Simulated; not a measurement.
# BSiP (triplet): PBE, BLYP, r2SCAN, B97M-V, PBE0, B3LYP over vertical spin and charge gaps, def2-QZVPP

How well do these functionals follow the top wave-function level for BSiP (triplet) over vertical spin and charge gaps?

Program: an electronic-structure code, Gaussian basis. Level of theory: def2-QZVPP, all electrons in the functionals. These are calculated values, not measurements.

The runs, in order: PBE, BLYP, r2SCAN, B97M-V, PBE0, B3LYP, at charge 0, triplet; charge 0, singlet; charge 0, quintet; charge 1, doublet; charge 1, quartet.

2 further runs of the same task are left out: 2 set aside as unsound or not needed.

## Step 1: The system

The geometry is a PBE0/def2-TZVP stationary point (not a proven minimum).

3 atoms, charge 0, spin multiplicity 3.

Atoms are counted from 1 here; the program's logs count them from 0.

Bond lengths: B1–Si2 1.861 Å, Si2–P3 2.006 Å. Angles: B1–Si2–P3 180.0°.

No dispersion term is added; B97M-V holds VV10 nonlocal correlation. B3LYP takes the VWN-RPA correlation.

The geometry shown and the zero of energy belong to the point charge 0, triplet. The yardstick, UCCSD(T), and other wave-function levels (R restricted, U unrestricted, valence and pair active spaces) come from earlier runs.

## Step 2: PBE, charge 0, triplet

Contents of in.yaml:

```yaml
crystal:
  periodic: [false, false, false]
  atoms:
    - {symbol: B, position_ang: [0.000000, 0.000000, 1.909700]}
    - {symbol: Si, position_ang: [0.000000, 0.000000, 0.048400]}
    - {symbol: P, position_ang: [0.000000, 0.000000, -1.958100]}
basis:
  gaussian: {orbitals: "def2-QZVPP.json"}
magnetization: {spin_polarized: true, initial_magnetization: 2}
hamiltonian: {xc: {name: PBE}}
output: {orbitals: {seedname: orbitals}}
```

Command:

```bash
$ dft run in.yaml --threads 1 --pin off --events-out ev --progress --plain --max-ram 2393MiB
```

Standard output, shortened:

```text
Functional definition: PBE
  name "PBE"
  cite "Perdew, Burke & Ernzerhof, Phys. Rev. Lett. 77, 3865 (1996) doi:10.1103/PhysRevLett.77.3865"
  parent pbe
[...]
888 factors; their error is unknown
[...]
mean field -17828.65437334 eV, -655.1909635242 hartree, gradient 2.3e-5 eV, S^2 2.124087; 10 other end points of the search recorded, 0 dependent functions left out
reference -17828.65441168 eV, -655.1909649332 hartree; 18, 16 occupied and 179, 181 virtual orbitals, 888 factors
Total energy: -17828.65441168 eV, -655.1909649332 hartree
```

It took 35 s on 1 thread of Arm Neoverse V2, shared host; peak memory 0.47 GiB.

From the report: ⟨S²⟩ of the determinant 2.124 (pure triplet: 2.00).

## Step 3: PBE, charge 0, singlet

Edit in.yaml of step 2 so:

```diff
@@ -8,3 +8,3 @@
   gaussian: {orbitals: "def2-QZVPP.json"}
-magnetization: {spin_polarized: true, initial_magnetization: 2}
+magnetization: {spin_polarized: true, initial_magnetization: 0}
 hamiltonian: {xc: {name: PBE}}
```

Launched as before.

Standard output, shortened:

```text
Functional definition: PBE
  name "PBE"
  cite "Perdew, Burke & Ernzerhof, Phys. Rev. Lett. 77, 3865 (1996) doi:10.1103/PhysRevLett.77.3865"
  parent pbe
[...]
888 factors; their error is unknown
[...]
mean field -17828.73440925 eV, -655.1939047898 hartree, gradient 1.9e-5 eV, S^2 0.617394; 16 other end points of the search recorded, 0 dependent functions left out
reference -17828.73444527 eV, -655.1939061134 hartree; 17, 17 occupied and 180, 180 virtual orbitals, 888 factors
Total energy: -17828.73444527 eV, -655.1939061134 hartree
```

Run time: 50 s. Hardware: 1 thread of Arm Neoverse V2, shared host; peak memory 0.49 GiB.

From the report: ⟨S²⟩ of the determinant 0.617 (pure singlet: 0.00). The determinant is far from a pure spin state, so its energy mixes those of several spin states (harmless only where they are near-degenerate, as at dissociation).

From charge 0, triplet: -1.8 kcal/mol.

## Step 4: PBE, charge 0, quintet

Edit in.yaml of step 3 so:

```diff
@@ -8,3 +8,3 @@
   gaussian: {orbitals: "def2-QZVPP.json"}
-magnetization: {spin_polarized: true, initial_magnetization: 0}
+magnetization: {spin_polarized: true, initial_magnetization: 4}
 hamiltonian: {xc: {name: PBE}}
```

Same command.

Standard output, shortened:

```text
Functional definition: PBE
  name "PBE"
  cite "Perdew, Burke & Ernzerhof, Phys. Rev. Lett. 77, 3865 (1996) doi:10.1103/PhysRevLett.77.3865"
  parent pbe
[...]
888 factors; their error is unknown
[...]
mean field -17827.80350708 eV, -655.1596947658 hartree, gradient 3.7e-5 eV, S^2 6.010691; 1 other end points of the search recorded, 0 dependent functions left out
reference -17827.80354763 eV, -655.1596962563 hartree; 19, 15 occupied and 178, 182 virtual orbitals, 888 factors
Total energy: -17827.80354763 eV, -655.1596962563 hartree
```

Run time: 8 s. Hardware: 1 thread of Arm Neoverse V2, shared host; peak memory 0.37 GiB.

From the report: ⟨S²⟩ of the determinant 6.011 (pure quintet: 6.00).

From charge 0, triplet: +19.6 kcal/mol.

## Step 5: PBE, charge 1, doublet

Edit in.yaml of step 4 so:

```diff
@@ -8,3 +8,4 @@
   gaussian: {orbitals: "def2-QZVPP.json"}
-magnetization: {spin_polarized: true, initial_magnetization: 4}
+total_charge: 1
+magnetization: {spin_polarized: true, initial_magnetization: 1}
 hamiltonian: {xc: {name: PBE}}
```

The command is unchanged.

Standard output, shortened:

```text
Functional definition: PBE
  name "PBE"
  cite "Perdew, Burke & Ernzerhof, Phys. Rev. Lett. 77, 3865 (1996) doi:10.1103/PhysRevLett.77.3865"
  parent pbe
[...]
888 factors; their error is unknown
[...]
mean field -17820.47885724 eV, -654.8905188492 hartree, gradient 1.7e-5 eV, S^2 1.317145; 13 other end points of the search recorded, 0 dependent functions left out
reference -17820.47890022 eV, -654.8905204286 hartree; 17, 16 occupied and 180, 181 virtual orbitals, 888 factors
Total energy: -17820.47890022 eV, -654.8905204286 hartree
```

Wall time 40 s (1 thread of Arm Neoverse V2, shared host); peak memory 0.46 GiB.

From the report: ⟨S²⟩ of the determinant 1.317 (pure doublet: 0.75). The determinant is far from a pure spin state, so its energy mixes those of several spin states (harmless only where they are near-degenerate, as at dissociation).

From charge 0, triplet: +188.5 kcal/mol.

## Step 6: PBE, charge 1, quartet

Edit in.yaml of step 5 so:

```diff
@@ -9,3 +9,3 @@
 total_charge: 1
-magnetization: {spin_polarized: true, initial_magnetization: 1}
+magnetization: {spin_polarized: true, initial_magnetization: 3}
 hamiltonian: {xc: {name: PBE}}
```

The command is unchanged.

Standard output, shortened:

```text
Functional definition: PBE
  name "PBE"
  cite "Perdew, Burke & Ernzerhof, Phys. Rev. Lett. 77, 3865 (1996) doi:10.1103/PhysRevLett.77.3865"
  parent pbe
[...]
888 factors; their error is unknown
[...]
mean field -17819.66368512 eV, -654.8605618263 hartree, gradient 3.8e-5 eV, S^2 3.786368; 12 other end points of the search recorded, 0 dependent functions left out
reference -17819.66372950 eV, -654.8605634571 hartree; 18, 15 occupied and 179, 182 virtual orbitals, 888 factors
Total energy: -17819.66372950 eV, -654.8605634571 hartree
```

Run time: 33 s. Hardware: 1 thread of Arm Neoverse V2, shared host; peak memory 0.46 GiB.

From the report: ⟨S²⟩ of the determinant 3.786 (pure quartet: 3.75).

From charge 0, triplet: +207.3 kcal/mol.

## Step 7: BLYP, charge 0, triplet

Contents of in.yaml:

```yaml
crystal:
  periodic: [false, false, false]
  atoms:
    - {symbol: B, position_ang: [0.000000, 0.000000, 1.909700]}
    - {symbol: Si, position_ang: [0.000000, 0.000000, 0.048400]}
    - {symbol: P, position_ang: [0.000000, 0.000000, -1.958100]}
basis:
  gaussian: {orbitals: "def2-QZVPP.json"}
magnetization: {spin_polarized: true, initial_magnetization: 2}
hamiltonian: {xc: {name: BLYP}}
```

Launched as before.

Standard output, shortened:

```text
Functional definition: BLYP
  name "BLYP"
  cite "Becke, Phys. Rev. A 38, 3098 (1988) doi:10.1103/PhysRevA.38.3098"
  cite "Lee, Yang & Parr, Phys. Rev. B 37, 785 (1988) doi:10.1103/PhysRevB.37.785"
[...]
888 factors; their error is unknown
[...]
mean field -17837.90449221 eV, -655.5308991229 hartree, gradient 4.0e-6 eV, S^2 2.042031; 12 other end points of the search recorded, 0 dependent functions left out
reference -17837.90476584 eV, -655.5309091786 hartree; 18, 16 occupied and 179, 181 virtual orbitals, 888 factors
Total energy: -17837.90476584 eV, -655.5309091786 hartree
```

Run time: 40 s. Hardware: 1 thread of Arm Neoverse V2, shared host; peak memory 0.48 GiB.

From the report: ⟨S²⟩ of the determinant 2.042 (pure triplet: 2.00).

## Step 8: BLYP, charge 0, singlet

Edit in.yaml of step 7 so:

```diff
@@ -8,3 +8,3 @@
   gaussian: {orbitals: "def2-QZVPP.json"}
-magnetization: {spin_polarized: true, initial_magnetization: 2}
+magnetization: {spin_polarized: true, initial_magnetization: 0}
 hamiltonian: {xc: {name: BLYP}}
```

Same command.

Standard output, shortened:

```text
Functional definition: BLYP
  name "BLYP"
  cite "Becke, Phys. Rev. A 38, 3098 (1988) doi:10.1103/PhysRevA.38.3098"
  cite "Lee, Yang & Parr, Phys. Rev. B 37, 785 (1988) doi:10.1103/PhysRevB.37.785"
[...]
888 factors; their error is unknown
[...]
mean field -17838.12878144 eV, -655.5391415998 hartree, gradient 2.4e-5 eV, S^2 0.525594; 19 other end points of the search recorded, 0 dependent functions left out
reference -17838.12905509 eV, -655.5391516562 hartree; 17, 17 occupied and 180, 180 virtual orbitals, 888 factors
Total energy: -17838.12905509 eV, -655.5391516562 hartree
```

It took 58 s on 1 thread of Arm Neoverse V2, shared host; peak memory 0.5 GiB.

From the report: ⟨S²⟩ of the determinant 0.526 (pure singlet: 0.00). The determinant is far from a pure spin state, so its energy mixes those of several spin states (harmless only where they are near-degenerate, as at dissociation).

From charge 0, triplet: -5.2 kcal/mol.

## Step 9: BLYP, charge 0, quintet

Edit in.yaml of step 8 so:

```diff
@@ -8,3 +8,3 @@
   gaussian: {orbitals: "def2-QZVPP.json"}
-magnetization: {spin_polarized: true, initial_magnetization: 0}
+magnetization: {spin_polarized: true, initial_magnetization: 4}
 hamiltonian: {xc: {name: BLYP}}
```

The command is unchanged.

Standard output, shortened:

```text
Functional definition: BLYP
  name "BLYP"
  cite "Becke, Phys. Rev. A 38, 3098 (1988) doi:10.1103/PhysRevA.38.3098"
  cite "Lee, Yang & Parr, Phys. Rev. B 37, 785 (1988) doi:10.1103/PhysRevB.37.785"
[...]
888 factors; their error is unknown
[...]
mean field -17836.88728597 eV, -655.4935174829 hartree, gradient 1.0e-5 eV, S^2 6.009007; 1 other end points of the search recorded, 0 dependent functions left out
reference -17836.88756424 eV, -655.4935277091 hartree; 19, 15 occupied and 178, 182 virtual orbitals, 888 factors
Total energy: -17836.88756424 eV, -655.4935277091 hartree
```

It took 9 s on 1 thread of Arm Neoverse V2, shared host; peak memory 0.37 GiB.

From the report: ⟨S²⟩ of the determinant 6.009 (pure quintet: 6.00).

From charge 0, triplet: +23.5 kcal/mol.

## Step 10: BLYP, charge 1, doublet

Edit in.yaml of step 9 so:

```diff
@@ -8,3 +8,4 @@
   gaussian: {orbitals: "def2-QZVPP.json"}
-magnetization: {spin_polarized: true, initial_magnetization: 4}
+total_charge: 1
+magnetization: {spin_polarized: true, initial_magnetization: 1}
 hamiltonian: {xc: {name: BLYP}}
```

The command is unchanged.

Standard output, shortened:

```text
Functional definition: BLYP
  name "BLYP"
  cite "Becke, Phys. Rev. A 38, 3098 (1988) doi:10.1103/PhysRevA.38.3098"
  cite "Lee, Yang & Parr, Phys. Rev. B 37, 785 (1988) doi:10.1103/PhysRevB.37.785"
[...]
888 factors; their error is unknown
[...]
mean field -17829.94368676 eV, -655.2383449184 hartree, gradient 2.5e-5 eV, S^2 1.082444; 13 other end points of the search recorded, 0 dependent functions left out
reference -17829.94398048 eV, -655.2383557127 hartree; 17, 16 occupied and 180, 181 virtual orbitals, 888 factors
Total energy: -17829.94398048 eV, -655.2383557127 hartree
```

It took 48 s on 1 thread of Arm Neoverse V2, shared host; peak memory 0.5 GiB.

From the report: ⟨S²⟩ of the determinant 1.082 (pure doublet: 0.75).

From charge 0, triplet: +183.6 kcal/mol.

## Step 11: BLYP, charge 1, quartet

Edit in.yaml of step 10 so:

```diff
@@ -9,3 +9,3 @@
 total_charge: 1
-magnetization: {spin_polarized: true, initial_magnetization: 1}
+magnetization: {spin_polarized: true, initial_magnetization: 3}
 hamiltonian: {xc: {name: BLYP}}
```

Launched as before.

Standard output, shortened:

```text
Functional definition: BLYP
  name "BLYP"
  cite "Becke, Phys. Rev. A 38, 3098 (1988) doi:10.1103/PhysRevA.38.3098"
  cite "Lee, Yang & Parr, Phys. Rev. B 37, 785 (1988) doi:10.1103/PhysRevB.37.785"
[...]
888 factors; their error is unknown
[...]
mean field -17829.06699927 eV, -655.2061272474 hartree, gradient 4.3e-5 eV, S^2 3.761710; 11 other end points of the search recorded, 0 dependent functions left out
reference -17829.06729434 eV, -655.2061380912 hartree; 18, 15 occupied and 179, 182 virtual orbitals, 888 factors
Total energy: -17829.06729434 eV, -655.2061380912 hartree
```

It took 38 s on 1 thread of Arm Neoverse V2, shared host; peak memory 0.46 GiB.

From the report: ⟨S²⟩ of the determinant 3.762 (pure quartet: 3.75).

From charge 0, triplet: +203.8 kcal/mol.

## Step 12: r2SCAN, charge 0, triplet

Edit in.yaml of step 11 so:

```diff
@@ -8,4 +8,3 @@
   gaussian: {orbitals: "def2-QZVPP.json"}
-total_charge: 1
-magnetization: {spin_polarized: true, initial_magnetization: 3}
-hamiltonian: {xc: {name: BLYP}}
+magnetization: {spin_polarized: true, initial_magnetization: 2}
+hamiltonian: {xc: {name: r2SCAN}}
```

Launched as before.

Standard output, shortened:

```text
Functional definition: r2SCAN
  name "r2SCAN"
  cite "Furness, Kaplan, Ning, Perdew & Sun, J. Phys. Chem. Lett. 11, 8208 (2020) doi:10.1021/acs.jpclett.0c02405"
  cite "Furness, Kaplan, Ning, Perdew & Sun, J. Phys. Chem. Lett. 11, 9248 (2020) doi:10.1021/acs.jpclett.0c03077"
  parent r2scan
[...]
888 factors; their error is unknown
[...]
mean field -17836.07556036 eV, -655.4636871170 hartree, gradient 2.3e-5 eV, S^2 2.339272; 12 other end points of the search recorded, 0 dependent functions left out
reference -17836.07557790 eV, -655.4636877615 hartree; 18, 16 occupied and 179, 181 virtual orbitals, 888 factors
Total energy: -17836.07557790 eV, -655.4636877615 hartree
```

It took 1.9 min on 1 thread of Arm Neoverse V2, shared host; peak memory 0.57 GiB.

From the report: ⟨S²⟩ of the determinant 2.339 (pure triplet: 2.00).

## Step 13: r2SCAN, charge 0, singlet

Edit in.yaml of step 12 so:

```diff
@@ -8,3 +8,3 @@
   gaussian: {orbitals: "def2-QZVPP.json"}
-magnetization: {spin_polarized: true, initial_magnetization: 2}
+magnetization: {spin_polarized: true, initial_magnetization: 0}
 hamiltonian: {xc: {name: r2SCAN}}
```

The command is unchanged.

Standard output, shortened:

```text
Functional definition: r2SCAN
  name "r2SCAN"
  cite "Furness, Kaplan, Ning, Perdew & Sun, J. Phys. Chem. Lett. 11, 8208 (2020) doi:10.1021/acs.jpclett.0c02405"
  cite "Furness, Kaplan, Ning, Perdew & Sun, J. Phys. Chem. Lett. 11, 9248 (2020) doi:10.1021/acs.jpclett.0c03077"
  parent r2scan
[...]
888 factors; their error is unknown
[...]
mean field -17835.98087694 eV, -655.4602075654 hartree, gradient 1.2e-5 eV, S^2 0.890921; 24 other end points of the search recorded, 0 dependent functions left out
reference -17835.98089354 eV, -655.4602081756 hartree; 17, 17 occupied and 180, 180 virtual orbitals, 888 factors
Total energy: -17835.98089354 eV, -655.4602081756 hartree
```

Run time: 3.4 min. Hardware: 1 thread of Arm Neoverse V2, shared host; peak memory 0.6 GiB.

From the report: ⟨S²⟩ of the determinant 0.891 (pure singlet: 0.00). The determinant is far from a pure spin state, so its energy mixes those of several spin states (harmless only where they are near-degenerate, as at dissociation).

From charge 0, triplet: +2.2 kcal/mol.

## Step 14: r2SCAN, charge 0, quintet

Edit in.yaml of step 13 so:

```diff
@@ -8,3 +8,3 @@
   gaussian: {orbitals: "def2-QZVPP.json"}
-magnetization: {spin_polarized: true, initial_magnetization: 0}
+magnetization: {spin_polarized: true, initial_magnetization: 4}
 hamiltonian: {xc: {name: r2SCAN}}
```

Same command.

Standard output, shortened:

```text
Functional definition: r2SCAN
  name "r2SCAN"
  cite "Furness, Kaplan, Ning, Perdew & Sun, J. Phys. Chem. Lett. 11, 8208 (2020) doi:10.1021/acs.jpclett.0c02405"
  cite "Furness, Kaplan, Ning, Perdew & Sun, J. Phys. Chem. Lett. 11, 9248 (2020) doi:10.1021/acs.jpclett.0c03077"
  parent r2scan
[...]
888 factors; their error is unknown
[...]
mean field -17835.39739892 eV, -655.4387651437 hartree, gradient 4.3e-5 eV, S^2 6.024672; 1 other end points of the search recorded, 0 dependent functions left out
reference -17835.39741681 eV, -655.4387658011 hartree; 19, 15 occupied and 178, 182 virtual orbitals, 888 factors
Total energy: -17835.39741681 eV, -655.4387658011 hartree
```

It took 19 s on 1 thread of Arm Neoverse V2, shared host; peak memory 0.41 GiB.

From the report: ⟨S²⟩ of the determinant 6.025 (pure quintet: 6.00).

From charge 0, triplet: +15.6 kcal/mol.

## Step 15: r2SCAN, charge 1, doublet

Edit in.yaml of step 14 so:

```diff
@@ -8,3 +8,4 @@
   gaussian: {orbitals: "def2-QZVPP.json"}
-magnetization: {spin_polarized: true, initial_magnetization: 4}
+total_charge: 1
+magnetization: {spin_polarized: true, initial_magnetization: 1}
 hamiltonian: {xc: {name: r2SCAN}}
```

Same command.

Standard output, shortened:

```text
Functional definition: r2SCAN
  name "r2SCAN"
  cite "Furness, Kaplan, Ning, Perdew & Sun, J. Phys. Chem. Lett. 11, 8208 (2020) doi:10.1021/acs.jpclett.0c02405"
  cite "Furness, Kaplan, Ning, Perdew & Sun, J. Phys. Chem. Lett. 11, 9248 (2020) doi:10.1021/acs.jpclett.0c03077"
  parent r2scan
[...]
888 factors; their error is unknown
[...]
mean field -17827.83134418 eV, -655.1607177606 hartree, gradient 1.2e-5 eV, S^2 1.683227; 12 other end points of the search recorded, 0 dependent functions left out
reference -17827.83136161 eV, -655.1607184011 hartree; 17, 16 occupied and 180, 181 virtual orbitals, 888 factors
Total energy: -17827.83136161 eV, -655.1607184011 hartree
```

Wall time 2.1 min (1 thread of Arm Neoverse V2, shared host); peak memory 0.57 GiB.

From the report: ⟨S²⟩ of the determinant 1.683 (pure doublet: 0.75). The determinant is far from a pure spin state, so its energy mixes those of several spin states (harmless only where they are near-degenerate, as at dissociation).

From charge 0, triplet: +190.1 kcal/mol.

## Step 16: r2SCAN, charge 1, quartet

Edit in.yaml of step 15 so:

```diff
@@ -9,3 +9,3 @@
 total_charge: 1
-magnetization: {spin_polarized: true, initial_magnetization: 1}
+magnetization: {spin_polarized: true, initial_magnetization: 3}
 hamiltonian: {xc: {name: r2SCAN}}
```

The command is unchanged.

Standard output, shortened:

```text
Functional definition: r2SCAN
  name "r2SCAN"
  cite "Furness, Kaplan, Ning, Perdew & Sun, J. Phys. Chem. Lett. 11, 8208 (2020) doi:10.1021/acs.jpclett.0c02405"
  cite "Furness, Kaplan, Ning, Perdew & Sun, J. Phys. Chem. Lett. 11, 9248 (2020) doi:10.1021/acs.jpclett.0c03077"
  parent r2scan
[...]
888 factors; their error is unknown
[...]
mean field -17827.13673644 eV, -655.1351913971 hartree, gradient 5.3e-6 eV, S^2 3.838358; 11 other end points of the search recorded, 0 dependent functions left out
reference -17827.13675399 eV, -655.1351920419 hartree; 18, 15 occupied and 179, 182 virtual orbitals, 888 factors
Total energy: -17827.13675399 eV, -655.1351920419 hartree
```

Run time: 1.8 min. Hardware: 1 thread of Arm Neoverse V2, shared host; peak memory 0.57 GiB.

From the report: ⟨S²⟩ of the determinant 3.838 (pure quartet: 3.75).

From charge 0, triplet: +206.1 kcal/mol.

## Step 17: B97M-V, charge 0, triplet

Edit in.yaml of step 16 so:

```diff
@@ -8,4 +8,3 @@
   gaussian: {orbitals: "def2-QZVPP.json"}
-total_charge: 1
-magnetization: {spin_polarized: true, initial_magnetization: 3}
-hamiltonian: {xc: {name: r2SCAN}}
+magnetization: {spin_polarized: true, initial_magnetization: 2}
+hamiltonian: {xc: {name: B97M-V}}
```

The command is unchanged.

Standard output, shortened:

```text
Functional definition: B97M-V
  name "B97M-V"
  cite "Mardirossian & Head-Gordon, J. Chem. Phys. 142, 074111 (2015) doi:10.1063/1.4907719"
  cite "Becke, J. Chem. Phys. 107, 8554 (1997) doi:10.1063/1.475007"
  cite "Vydrov & Van Voorhis, J. Chem. Phys. 133, 244103 (2010) doi:10.1063/1.3521275"
  # Of w^i u^j: cxij and so on, Table III.
[...]
  gx(w, u) = cx00 + cx01*u + cx02*u^2 + (cx10 + cx11*u)*w
[...]
  gos(w, u) = cos00 + cos01*u + cos03*u^3 + cos10*w + cos32*w^3*u^2
[...]
      + integral(e_c_pw_mod_opposite_spin*gos(b97_w_opposite, b97_u_opposite)) + vv10(b, c)
888 factors; their error is unknown
[...]
mean field -17833.74015803 eV, -655.3778626644 hartree, gradient 1.8e-5 eV, S^2 2.269342; 10 other end points of the search recorded, 0 dependent functions left out
reference -17833.74021320 eV, -655.3778646917 hartree; 18, 16 occupied and 179, 181 virtual orbitals, 888 factors
Total energy: -17833.74021320 eV, -655.3778646917 hartree
```

Run time: 2.1 min. Hardware: 1 thread of Arm Neoverse V2, shared host; peak memory 0.6 GiB.

From the report: ⟨S²⟩ of the determinant 2.269 (pure triplet: 2.00).

## Step 18: B97M-V, charge 0, singlet

Edit in.yaml of step 17 so:

```diff
@@ -8,3 +8,3 @@
   gaussian: {orbitals: "def2-QZVPP.json"}
-magnetization: {spin_polarized: true, initial_magnetization: 2}
+magnetization: {spin_polarized: true, initial_magnetization: 0}
 hamiltonian: {xc: {name: B97M-V}}
```

The command is unchanged.

Standard output, shortened:

```text
Functional definition: B97M-V
  name "B97M-V"
  cite "Mardirossian & Head-Gordon, J. Chem. Phys. 142, 074111 (2015) doi:10.1063/1.4907719"
  cite "Becke, J. Chem. Phys. 107, 8554 (1997) doi:10.1063/1.475007"
  cite "Vydrov & Van Voorhis, J. Chem. Phys. 133, 244103 (2010) doi:10.1063/1.3521275"
  # Of w^i u^j: cxij and so on, Table III.
[...]
  gx(w, u) = cx00 + cx01*u + cx02*u^2 + (cx10 + cx11*u)*w
[...]
  gos(w, u) = cos00 + cos01*u + cos03*u^3 + cos10*w + cos32*w^3*u^2
[...]
      + integral(e_c_pw_mod_opposite_spin*gos(b97_w_opposite, b97_u_opposite)) + vv10(b, c)
888 factors; their error is unknown
[...]
mean field -17833.74559346 eV, -655.3780624128 hartree, gradient 6.2e-6 eV, S^2 0.481714; 16 other end points of the search recorded, 0 dependent functions left out
reference -17833.74564440 eV, -655.3780642849 hartree; 17, 17 occupied and 180, 180 virtual orbitals, 888 factors
Total energy: -17833.74564440 eV, -655.3780642849 hartree
```

It took 3.4 min on 1 thread of Arm Neoverse V2, shared host; peak memory 0.66 GiB.

From the report: ⟨S²⟩ of the determinant 0.482 (pure singlet: 0.00).

From charge 0, triplet: -0.1 kcal/mol.

(Part 1 of 2 ends here.)
